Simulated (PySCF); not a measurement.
CH$_{4}$, charge -1, doublet, at the geometry of the source list (a state made from the parent by changing its charge; the spin is typed, not shown lowest) (in this run its highest filled SCF level lies above zero, so its values depend strongly on the basis, on diffuse functions most of all); SCAN/def2-SVP in PySCF.

Input for PySCF:
```python
from pyscf import gto, scf, dft

mol = gto.M(
    atom='''
C    -0.00000000   -0.00000000    0.00000000
H    -0.70640000   -0.28200000   -0.76870000
H     0.11510000    1.07520000    0.00700000
H    -0.36470000   -0.32970000    0.96310000
H     0.95600000   -0.46350000   -0.20140000
''',
    basis='def2-svp',
    charge=-1,
    spin=1,
    verbose=4,
)

mf = dft.UKS(mol)
mf.xc = 'scan'
mf.grids.prune = dft.gen_grid.sg1_prune
mf.kernel()
```

What the program printed (banner, timings and long lists left out):

```
PySCF version 2.14.0

[INPUT] verbose = 4
[INPUT] num. atoms = 5
[INPUT] num. electrons = 11
[INPUT] charge = -1
[INPUT] spin (= nelec alpha-beta = 2S) = 1
[INPUT] symmetry False subgroup None
[INPUT] Mole.unit = angstrom
[INPUT] Symbol           X                Y                Z      unit          X                Y                Z       unit  Magmom
[INPUT]  1 C      0.000000000000   0.000000000000   0.000000000000 AA    0.000000000000   0.000000000000   0.000000000000 Bohr   0.0
[INPUT]  2 H     -0.706400000000  -0.282000000000  -0.768700000000 AA   -1.334902534393  -0.532902767127  -1.452632471953 Bohr   0.0
[INPUT]  3 H      0.115100000000   1.075200000000   0.007000000000 AA    0.217507476937   2.031833529132   0.013228082872 Bohr   0.0
[INPUT]  4 H     -0.364700000000  -0.329700000000   0.963100000000 AA   -0.689183117629  -0.623042703269   1.819995230569 Bohr   0.0
[INPUT]  5 H      0.956000000000  -0.463500000000  -0.201400000000 AA    1.806578175084  -0.875888058736  -0.380590841487 Bohr   0.0

nuclear repulsion = 13.5427098378268
number of shells = 18
number of NR pGTOs = 52
number of NR cGTOs = 34
basis = def2-svp
ecp = {}

******** <class 'pyscf.dft.uks.UKS'> ********
method = UKS
initial guess = minao
damping factor = 0
level_shift factor = 0
DIIS = <class 'pyscf.scf.diis.CDIIS'>
diis_start_cycle = 1
diis_space = 8
diis_damp = 0
SCF conv_tol = 1e-09
SCF conv_tol_grad = None
SCF max_cycles = 50
direct_scf = True
direct_scf_tol = 1e-13
number electrons alpha = 6  beta = 5
XC library pyscf.dft.libxc version 7.1.2
    S. Lehtola, C. Steigemann, M. J. T. Oliveira, and M. A. L. Marques,  SoftwareX 7, 1–5 (2018)
XC functionals = scan
    J. Sun, A. Ruzsinszky, and J. P. Perdew,  Phys. Rev. Lett. 115, 036402 (2015)
    J. Sun, A. Ruzsinszky, and J. P. Perdew,  Phys. Rev. Lett. 115, 036402 (2015)
radial grids:
    Treutler-Ahlrichs [JCP 102, 346 (1995); DOI:10.1063/1.469408] (M4) radial grids

becke partition: Becke, JCP 88, 2547 (1988); DOI:10.1063/1.454033
pruning grids: <function sg1_prune>
grids dens level: 3
symmetrized grids: False
atomic radii adjust function: <function treutler_atomic_radii_adjust>
small_rho_cutoff = 0
Set gradient conv threshold to 3.16228e-05
tot grids = 23592
init E= -40.2421822881549

cycle= 1 E= -40.2366703609319  delta_E= 0.00551  |g|= 0.324  |ddm|= 9.71
cycle= 2 E= -40.189810779985  delta_E= 0.0469  |g|= 0.45  |ddm|= 8.21
cycle= 3 E= -40.3101129766837  delta_E= -0.12  |g|= 0.00639  |ddm|= 2.52
cycle= 4 E= -40.310142406873  delta_E= -2.94e-05  |g|= 0.000818  |ddm|= 0.243
cycle= 5 E= -40.3101430476703  delta_E= -6.41e-07  |g|= 0.00018  |ddm|= 0.0339
cycle= 6 E= -40.3101430702811  delta_E= -2.26e-08  |g|= 0.000123  |ddm|= 0.00452
cycle= 7 E= -40.3101430823262  delta_E= -1.2e-08  |g|= 2.03e-05  |ddm|= 0.00182
cycle= 8 E= -40.3101430829677  delta_E= -6.41e-10  |g|= 3.33e-06  |ddm|= 0.000173
Extra cycle  E= -40.3101430829793  delta_E= -1.16e-11  |g|= 2.09e-06  |ddm|= 4.61e-05
converged SCF energy = -40.3101430829793  <S^2> = 0.75362674  2S+1 = 2.0036235
```
